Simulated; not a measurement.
```cif
data_Cl4Rb4
_chemical_formula_sum 'Rb4 Cl4'
_space_group_name_H-M_alt 'Fm-3m'
_space_group_IT_number 225
_space_group_name_Hall '-F 4 2 3'
_cell_length_a 6.54316
_cell_length_b 6.54316
_cell_length_c 6.54316
_cell_angle_alpha 90.000
_cell_angle_beta 90.000
_cell_angle_gamma 90.000
loop_
_atom_site_label
_atom_site_type_symbol
_atom_site_symmetry_multiplicity
_atom_site_Wyckoff_symbol
_atom_site_fract_x
_atom_site_fract_y
_atom_site_fract_z
_atom_site_occupancy
Rb1 Rb 4 a 0.00000 0.00000 0.00000 1
Cl1 Cl 4 b 0.50000 0.50000 0.50000 1
```
(The calculation used a cell of 2 atoms; values per cell refer to that cell.)

### Question
Estimate the lattice thermal conductivity at 300 K from a three-phonon Boltzmann calculation with natural isotopes, PBEsol (third-order constants from a 54-atom supercell out to 6.9 Å, harmonic mesh 6×6×6, k mesh 6×6×6, scattering mesh 13×13×13).

### Answer
κ = 2.4 W/(m K). Four-phonon, boundary and defect scattering are left out; adding them would lower the computed value.

Computed at 300 K against measurement: lattice thermal conductivity 2.4 computed, 2.8 measured W/(m K) (-14 %; Cormac Toher, Corey Oses, Jose J. Plata et al., Physical Review Materials (2017), arXiv:1611.05714).

The program is a code for electronic structure.
